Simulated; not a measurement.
**Enthalpy of formation of some rock-salt solids**

Method: r²SCAN+rVV10 in the unnamed code (plane waves, PAW). References are measured values at room or unstated temperature, uncorrected unless marked, so that the deviations hold thermal and zero-point effects besides the level's error.

Values in eV/atom.

```tsv
solid	reference	r²SCAN+rVV10	deviation (eV/atom)
rock-salt CsH	-0.281	-0.294	-0.013
rock-salt MgS	-1.79	-1.699	+0.091
rock-salt PbTe	-0.366	-0.487	-0.121
rock-salt SnTe (cubic form, which distorts at low temperature)	-0.315	-0.318	-0.003
rock-salt TiC	-0.956	-1.022	-0.066
rock-salt PbSe	-0.518	-0.668	-0.150
rock-salt MgSe	-1.52	-1.473	+0.047
```

Over these 7 solids the mean deviation is -0.031 eV/atom, the mean absolute deviation 0.070 eV/atom (median 0.066 eV/atom), and the worst case rock-salt PbSe at -0.150 eV/atom; the value is too low in 5 of 7 cases.

Spin–orbit coupling is left out, also for the solids with elements from indium on (rock-salt CsH, rock-salt PbTe, rock-salt SnTe, rock-salt PbSe); its size isn't shown.

Formation is from the elements' reference phases, gases as molecules.

Differences are worked out from the printed values.

The solid named is at each level's own relaxed cell; a reference phase can be a single point on another level's cell. Caveats: symmetry holds this phase in the static calculation, where it need not be a minimum (rock-salt SnTe). The unnamed code's density-functional and Hartree–Fock values are scalar-relativistic unless marked +SOC, with PAW data made under PBE.

Not in this set, of the rock-salt solids with a reference value in our tables and a result at some level: 32 for no value at r²SCAN+rVV10 (not run, a failed fit, an unstable or unbound cell, or a value held back for tests); 12 for a reference of another kind, counted apart. These can be a level's best or worst cases. At least 7 more with a reference value are held back for tests. Solids without a released value at any level aren't counted. Sums of energies from LAMMPS, tight-binding programs and other DFT programs aren't taken. Layered and molecular crystals are counted apart.

References as tabulated in Wang et al. (2021), doi:10.1038/s41598-021-94550-5; the CRC Handbook; Zhang et al. (2018), doi:10.1038/s41524-018-0065-z.

The unnamed code is an electronic-structure program.
